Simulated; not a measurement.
According to r²SCAN (plane waves, PAW), BeTe in the zinc blende structure (F-43m) relaxes to a = 5.657 Å. Be has 4 nearest neighbours from 2.45 Å (tetrahedral); Te has 4 nearest neighbours from 2.45 Å (tetrahedral). Its formation energy from the elements is -0.47 eV/atom, with no fitted shifts.

The Kohn–Sham gap is 2.38 eV (indirect). The valence maximum lies at Γ and the conduction minimum at X (3 equivalent valleys). HSE06 on the same cell gives 2.69 eV. Gap from r²SCAN with spin–orbit coupling: 2.09 eV. The electron mass is 0.25, 0.25, 2.1 mₑ (principal values).

An equation-of-state fit gives a bulk modulus of 59.2 GPa. The relaxed-ion elastic constants in GPa are C11 = 101, C12 = 38.3, C44 = 52.3. The elastic constants imply a Debye temperature near 340 K. Perturbation theory gives ε∞ = 6.88. Letting the ions move raises it to ε0 = 8.17. Born charges are Be +1.44, Te -1.44 e. Without the LO–TO term the highest mode at Γ lies at 455 cm^-1. Bader charges are Be +1.55, Te -1.55 e.

Measured, for comparison: gap (eV) 2.80 [temperature not stated; as given in arXiv:1807.05623] against 2.38 (2.09 with spin–orbit coupling); HSE06 2.69; a (Å) 5.626 [temperature not stated; as given in Fabio Bernardini, Maria Peressi, Vincenzo Fiorentini, Physical review. B, Condensed matter (2000), arXiv:cond-mat/0007180] against 5.657; B₀ (GPa) 67.0 [room temperature; as given in arXiv:2303.01780] against 59.2. The calculation is for a static lattice.

The r²SCAN relaxation kept the symmetry of its start. The references are the lowest solids computed at this level, not always the standard phases. Spin–orbit coupling is left out wherever it is not named.

Potentials: the earlier of the program's two PAW sets. The files were generated under PBE; for other functionals the program regenerates the frozen cores, and for LDA and PBEsol the local potential too.
